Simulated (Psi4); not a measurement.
# C3H6 (propene) at B3LYP/cc-pVDZ

Aim: the vertical ionisation energy of C3H6 (propene) at B3LYP/cc-pVDZ, from 2 runs. 

The results are computed with Psi4 1.11.

1 further run of the same task is left out (set aside as unsound or not needed).

**What was measured.**

From NIST CCCBDB, for the gas: dipole moment 0.36 D.

The results are compared with them further down.

## (1) Starting point

C3H6 has 9 atoms, charge 0, and is taken as a singlet. As SMILES, `C=CC`. Geometry: relaxed at PBE0-D4/def2-TZVP.

Bond lengths: C1–C2 1.325 Å, C2–C3 1.490 Å, C1–H4 1.086 Å, C1–H5 1.084 Å, C2–H6 1.088 Å, C3–H7 1.095 Å, C3–H8 1.095 Å, C3–H9 1.092 Å. Some angles: C1–C2–C3 125.1°, C1–C2–H6 118.7°, C3–C2–H6 116.2°, C2–C1–H4 121.4°, C2–C1–H5 121.6°, C2–C3–H7 111.0°, C2–C3–H8 111.0°, C2–C3–H9 111.5°, H4–C1–H5 117.0°, H7–C3–H8 106.6°.

## (2) A single-point energy at B3LYP/cc-pVDZ

c3h6.xyz

```xyz
9
C3H6
C     -1.129400     0.554100    -0.580200
C      0.157600     0.266300    -0.447400
C      0.744900    -0.543600     0.656400
H     -1.864800     0.202700     0.137400
H     -1.495500     1.149800    -1.408200
H      0.857000     0.641500    -1.192300
H      1.261600    -1.425300     0.264300
H      1.490400     0.033400     1.212800
H     -0.021900    -0.879100     1.357300
```

run_ase.py

```python
import numpy as np
from ase.calculators.psi4 import Psi4
from ase.io import read

a = read('c3h6.xyz')
calc = Psi4(atoms=a, method='b3lyp', basis='cc-pVDZ', memory='1600MB', num_threads=1, charge=0, multiplicity=1, label='psi4-calc', reference='rks')
calc.psi4.set_options({'puream': True, 'e_convergence': 1e-09, 'd_convergence': 1e-08, 'scf_type': 'pk', 'dft_radial_points': 99, 'dft_spherical_points': 590})
a.calc = calc

print(f'energy: {a.get_potential_energy():.6f} eV')
```

Launch:

```bash
$ python run_ase.py
```

psi4-calc.dat, cut to the lines that bear on the results:

```text
[...]
  Running in c1 symmetry.
[...]
  Nuclear repulsion =   70.998120861376321
[...]
  Multiplicity = 1
[...]
  Nalpha       = 12
  Nbeta        = 12
[...]
    Number of basis functions: 72
[...]
   @RKS iter   1:  -117.59163727702828   -2.64453e-01   1.02812e-02 DIIS/ADIIS
[...]
   @RKS iter  11:  -117.91110373613438   -2.55795e-13   1.50054e-09 DIIS
[...]
    Orbital Energies [Eh]
    ---------------------
    Doubly Occupied:
       1A    -10.187592     2A    -10.182818     3A    -10.174110
       4A     -0.788095     5A     -0.685558     6A     -0.552148
       7A     -0.465934     8A     -0.420184     9A     -0.412187
      10A     -0.370523    11A     -0.344328    12A     -0.256504
[...]
  @RKS Final Energy:  -117.91110373613438
   => Energetics <=
    Nuclear Repulsion Energy =             70.9981208613763215
    One-Electron Energy =                -297.3703349527682462
    Two-Electron Energy =                 123.4333335245114682
    DFT Exchange-Correlation Energy =     -14.9722231692539278
    Empirical Dispersion Energy =           0.0000000000000000
    VV10 Nonlocal Energy =                  0.0000000000000000
    Total Energy =                       -117.9111037361343790
[...]
 Multipole Moments:
 ------------------------------------------------------------------------------------
     Multipole            Electronic (a.u.)      Nuclear  (a.u.)        Total (a.u.)
 ------------------------------------------------------------------------------------
 L = 1.  Multiply by 2.5417464519 to convert [e a0] to [Debye]
 Dipole X            :         -0.4063233            0.5462822            0.1399590
 Dipole Y            :          0.6079068           -0.6666794           -0.0587727
 Dipole Z            :         -0.8372087            0.8939091            0.0567004
 Magnitude           :                                                    0.1620422
[...]
```

Standard output:

```text
energy: -3208.524560 eV
```

Wall time 24 s (1 thread of Intel Xeon Platinum 8259CL at 2.50GHz (Skylake/Cascade Lake), shared host); peak memory 0.83 GiB.

## (3) The doublet cation: energy and forces at UB3LYP/cc-pVDZ

input.dat

```
memory 1.6 GB

molecule mol {
  1 2
  C     -2.13425669     1.04709725    -1.09641910
  C      0.29782084     0.50323407    -0.84546347
  C      1.40765699    -1.02725512     1.24041623
  H     -3.52396128     0.38304749     0.25964837
  H     -2.82608542     2.17280710    -2.66111233
  H      1.61949529     1.21225931    -2.25312046
  H      2.38407848    -2.69342665     0.49945461
  H      2.81644782     0.06311685     2.29185984
  H     -0.04138500    -1.66125824     2.56492527
  units bohr
  symmetry c1
  no_reorient
  no_com
}

set reference uks
set puream true
set e_convergence 1e-09
set d_convergence 1e-08
set scf_type pk
set dft_radial_points 99
set dft_spherical_points 590
set maxiter 100

e_tot, wfn = gradient('b3lyp/cc-pVDZ', return_wfn=True)
oeprop(wfn, 'QUADRUPOLE', 'LOWDIN_CHARGES', 'WIBERG_LOWDIN_INDICES')
```

Launch:

```bash
$ psi4 input.dat output.dat -n 1
```

output.dat, cut to the lines that bear on the results:

```text
[...]
  Running in c1 symmetry.
[...]
  Nuclear repulsion =   70.998120808223661
[...]
  Multiplicity = 2
[...]
  Nalpha       = 12
  Nbeta        = 11
[...]
    Number of basis functions: 72
[...]
   @UKS iter   1:  -117.40532891002835   -7.81451e-02   7.28478e-03 DIIS/ADIIS
[...]
   @UKS iter  12:  -117.55466876456644   -2.99849e-12   3.49535e-09 DIIS
[...]
   @S^2 Observed:                7.518868391E-01
[...]
    Orbital Energies [Eh]
    ---------------------
    Alpha Occupied:
       1A    -10.509652     2A    -10.502012     3A    -10.422314
       4A     -1.098245     5A     -0.956132     6A     -0.829421
       7A     -0.748376     8A     -0.699880     9A     -0.667436
      10A     -0.624551    11A     -0.604727    12A     -0.572997
    Alpha Virtual:
      13A     -0.285199    14A     -0.135147    15A     -0.115324
      16A     -0.092857    17A     -0.066296    18A     -0.056843
      19A     -0.050211    20A      0.026266    21A      0.110504
      22A      0.161302    23A      0.181385    24A      0.182147
      25A      0.230839    26A      0.270533    27A      0.279607
[...]
  @UKS Final Energy:  -117.55466876456644
   => Energetics <=
    Nuclear Repulsion Energy =             70.9981208082236606
    One-Electron Energy =                -290.7269086584647653
    Two-Electron Energy =                 116.8993042423897890
    DFT Exchange-Correlation Energy =     -14.7251851567151295
    Empirical Dispersion Energy =           0.0000000000000000
    VV10 Nonlocal Energy =                  0.0000000000000000
    Total Energy =                       -117.5546687645664434
[...]
  -Total Gradient:
     Atom            X                  Y                   Z
    ------   -----------------  -----------------  -----------------
       1        0.089213529625    -0.018678757840     0.007242152609
       2       -0.106952551232     0.033832030663    -0.026288621935
       3        0.033334962723    -0.011615870004     0.009740679625
       4        0.005798763322     0.002363834647    -0.005033904062
       5        0.003160533302    -0.004831419865     0.006681141400
       6       -0.004703553124    -0.002848816911     0.005513732727
       7       -0.010779660443     0.005660589674     0.006755083597
       8       -0.012557057780    -0.005867808849    -0.000727671591
       9        0.003485294474     0.001985997468    -0.003882313581
[...]
```

It took 46 s on 1 thread of Intel Xeon Platinum 8259CL at 2.50GHz (Skylake/Cascade Lake), shared host; peak memory 0.81 GiB.

## (4) Outcome

Level: B3LYP/cc-pVDZ.

| quantity | value |
| --- | --- |
| singlet C3H6: total energy | -117.91110 Eh |
| singlet C3H6: dipole moment | 0.41 D |
| singlet C3H6: HOMO energy | -6.98 eV |
| singlet C3H6: LUMO energy | 0.56 eV |
| singlet C3H6: HOMO–LUMO gap | 7.54 eV |
| doublet cation: total energy | -117.55467 Eh |
| doublet cation: HOMO energy (highest over α and β) | -15.59 eV |
| doublet cation: LUMO energy (lowest over α and β) | -12.40 eV |
| doublet cation: ⟨S²⟩ | 0.752 |
| doublet cation: largest force on an atom | 5.925 eV/Å |
| vertical ionisation energy (to the doublet cation) | 9.699 eV |

Removing an electron at fixed nuclei costs 9.70 eV (224 kcal/mol). The negative HOMO energy of the first species, 6.98 eV, lies 2.72 eV below that difference. At B3LYP/cc-pVDZ: The measured dipole moment is 0.36 D (NIST CCCBDB); the computed value is 0.05 D (14 %) too high.
